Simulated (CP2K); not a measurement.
# CH5N (SMILES CN): PM3

What is the vertical ionisation energy of CH5N at PM3? 

The calculation is run with CP2K 2026.2.

**What was measured.**

NIST CCCBDB quotes, for the gas: dipole moment 1.31 D.

The runs below are set against these values where they give the same quantity.

### 1 Starting point

CH5N has 7 atoms, charge 0, and is taken as a singlet. As SMILES, `CN`. Geometry: relaxed at PBE0-D4/def2-TZVP.

Bond lengths: C1–N2 1.453 Å, C1–H3 1.100 Å, C1–H4 1.092 Å, C1–H5 1.092 Å, N2–H6 1.012 Å, N2–H7 1.012 Å. Angles: C1–N2–H6 110.6°, C1–N2–H7 110.6°, N2–C1–H3 115.4°, N2–C1–H4 109.4°, N2–C1–H5 109.4°, H6–N2–H7 106.7°, H3–C1–H4 107.7°, H3–C1–H5 107.7°, H4–C1–H5 106.9°.

### 2 A single-point energy at PM3

molecule.xyz reads:

```xyz
7

C     -0.473800    -0.138400    -0.281500
N      0.801600     0.390900     0.170500
H     -0.984400    -0.806400     0.427500
H     -0.327200    -0.690700    -1.212500
H     -1.150500     0.689300    -0.505500
H      1.448000    -0.360600     0.373500
H      0.686300     0.915800     1.027900
```

job.inp reads:

```
&GLOBAL
   PROJECT_NAME job
   RUN_TYPE ENERGY
   PRINT_LEVEL MEDIUM
&END GLOBAL

&FORCE_EVAL
   METHOD QS
   &DFT
      &QS
         METHOD PM3
         EPS_DEFAULT 1.0E-10
         &SE
            &COULOMB
               CUTOFF [angstrom] 50
               RC_RANGE [angstrom] 0
            &END COULOMB
            &EXCHANGE
               CUTOFF [angstrom] 50
               RC_RANGE [angstrom] 0
            &END EXCHANGE
         &END SE
      &END QS
      ! isolated system
      &POISSON
         PERIODIC NONE
         POISSON_SOLVER ANALYTIC
      &END POISSON
      ! SCF settings
      &SCF
         SCF_GUESS ATOMIC
         EPS_SCF 1.0E-07
         MAX_SCF 50
         &OT
            MINIMIZER DIIS
            PRECONDITIONER FULL_ALL
         &END OT
         &OUTER_SCF
            EPS_SCF 1.0E-07
            MAX_SCF 5
         &END OUTER_SCF
      &END SCF
      &PRINT
         &MOMENTS
            PERIODIC F
            REFERENCE COM
            MAX_MOMENT 1
         &END MOMENTS
         &MO_CUBES
            NLUMO 1
            NHOMO -1
            WRITE_CUBE F
         &END MO_CUBES
         &HIRSHFELD OFF
         &END HIRSHFELD
      &END PRINT
   &END DFT
   &SUBSYS
      &CELL
         ABC 12.6 11.7 12.2
         PERIODIC NONE
      &END CELL
      &TOPOLOGY
         COORD_FILE_NAME molecule.xyz
         COORD_FILE_FORMAT XYZ
         &CENTER_COORDINATES
         &END CENTER_COORDINATES
      &END TOPOLOGY
   &END SUBSYS
&END FORCE_EVAL
```

On the command line:

```
$ OMP_NUM_THREADS=1 cp2k.psmp -i job.inp > job.out 2>&1
```

Log:

```text
CP2K| version string:                                       CP2K version 2026.2
[...]
 GLOBAL| Method name                                                        CP2K
[...]
 GLOBAL| Run type                                                         ENERGY
[...]
                             - Atoms:                                          7
[...]
                             - Spherical basis functions:                     13
[...]
 Number of electrons:                                                         14
[...]
     1 OT DIIS     0.15E+00    0.0     0.44687815       -10.0668705101 -1.01E+01
[...]
     5 OT DIIS     0.15E+00    0.0     0.00000009       -13.1572535727 -3.64E-12
  *** SCF run converged in     5 steps ***
  Core-core repulsion energy [eV]:                            585.85247947596906
  Core Hamiltonian energy [eV]:                              -535.86141671401754
  Two-electron integral energy [eV]:                         -816.03628045146615
  Electronic energy [eV]:                                    -943.87955693975073
  Total energy [eV]:                                         -358.02707746378161
  Atomic reference energy [eV]:                               357.81771397751476
  Heat of formation [kcal/mol]:                                -4.82803707183386
[...]
 SE_DIPOLE| Moment [Debye]          0.55811094       0.82834895      -0.96600218
 SE_DIPOLE| Derivative [a.u.]       0.00000000       0.00000000       0.00000000
 *** WARNING in qs_scf_post_se.F:140 :: Printing of MO cube files not ***
 *** implemented for Semi-Empirical method.                           ***
 ENERGY| Total FORCE_EVAL ( QS ) energy [hartree]            -13.157253572663073
[...]
```

It took 0.6 s on 1 thread of Arm Neoverse V1, shared host.

### 3 The doublet cation

molecule.xyz is that of step 2.

mol.inp reads:

```
&GLOBAL
  PROJECT_NAME mol
  RUN_TYPE ENERGY
  PRINT_LEVEL MEDIUM
&END GLOBAL

&FORCE_EVAL
  METHOD Quickstep
  &DFT
    CHARGE 1
    MULTIPLICITY 2
    SPIN_POLARIZED T
    &QS
      METHOD PM3
      EPS_DEFAULT 1.0E-10
      &SE
        &COULOMB
          CUTOFF [angstrom] 50
          RC_RANGE [angstrom] 0
        &END COULOMB
        &EXCHANGE
          CUTOFF [angstrom] 50
          RC_RANGE [angstrom] 0
        &END EXCHANGE
      &END SE
    &END QS
    &POISSON
      PERIODIC NONE
      POISSON_SOLVER ANALYTIC
    &END POISSON
    &SCF
      SCF_GUESS ATOMIC
      EPS_SCF 1.0E-07
      MAX_SCF 50
      &OT ON
        MINIMIZER DIIS
        PRECONDITIONER FULL_ALL
      &END OT
      &OUTER_SCF
        EPS_SCF 1.0E-07
        MAX_SCF 5
      &END OUTER_SCF
    &END SCF
    &PRINT
      &MOMENTS
        PERIODIC F
        REFERENCE COM
        MAX_MOMENT 1
      &END MOMENTS
      &MO_CUBES
        NLUMO 1
        NHOMO -1
        WRITE_CUBE F
      &END MO_CUBES
      &HIRSHFELD OFF
      &END HIRSHFELD
    &END PRINT
  &END DFT
  &SUBSYS
    &CELL
      ABC [angstrom] 12.6 11.7 12.2
      PERIODIC NONE
    &END CELL
    &TOPOLOGY
      COORD_FILE_NAME molecule.xyz
      COORD_FILE_FORMAT XYZ
      &CENTER_COORDINATES
      &END CENTER_COORDINATES
    &END TOPOLOGY
  &END SUBSYS
&END FORCE_EVAL
```

On the command line:

```
$ OMP_NUM_THREADS=1 cp2k.psmp -i mol.inp > mol.out 2>&1
```

Log:

```text
CP2K| version string:                                       CP2K version 2026.2
[...]
 GLOBAL| Method name                                                        CP2K
[...]
 GLOBAL| Run type                                                         ENERGY
[...]
                             - Atoms:                                          7
[...]
                             - Spherical basis functions:                     13
[...]
 Number of electrons:                                                          7
[...]
     1 OT DIIS     0.15E+00    0.0     0.23066965        -9.6931395710 -9.69E+00
[...]
     8 OT DIIS     0.15E+00    0.0     0.00000008       -12.8228178246 -5.64E-12
  *** SCF run converged in     8 steps ***
  Core-core repulsion energy [eV]:                            585.85247947596906
  Core Hamiltonian energy [eV]:                              -502.30699141272561
  Two-electron integral energy [eV]:                         -864.94421202036597
  Electronic energy [eV]:                                    -934.77909742290854
  Total energy [eV]:                                         -348.92661794693959
  Atomic reference energy [eV]:                               357.81771397751476
  Heat of formation [kcal/mol]:                               205.03356153585707
[...]
 SE_DIPOLE| Moment [Debye]         -1.44438144      -0.29700349      -1.10180483
 SE_DIPOLE| Derivative [a.u.]       0.00000000       0.00000000       0.00000000
 *** WARNING in qs_scf_post_se.F:140 :: Printing of MO cube files not ***
 *** implemented for Semi-Empirical method.                           ***
 ENERGY| Total FORCE_EVAL ( QS ) energy [hartree]            -12.822817824565339
[...]
```

Wall time 1 s (1 thread of Arm Neoverse V1, shared host).

### 4 Outcome

At PM3:

| quantity | value |
| --- | --- |
| singlet CH5N: total energy | -13.15725 Eh |
| singlet CH5N: dipole moment | 1.39 D |
| singlet CH5N: heat of formation | -4.8 kcal/mol |
| doublet cation: total energy | -12.82282 Eh |
| doublet cation: heat of formation | 205.0 kcal/mol |
| vertical ionisation energy (to the doublet cation) | 9.100 eV |

**Reading.** Removing an electron at fixed nuclei costs 9.10 eV (878 kJ/mol). The measured dipole moment is 1.31 D (NIST CCCBDB); the computed value is 0.08 D (6 %) too high.
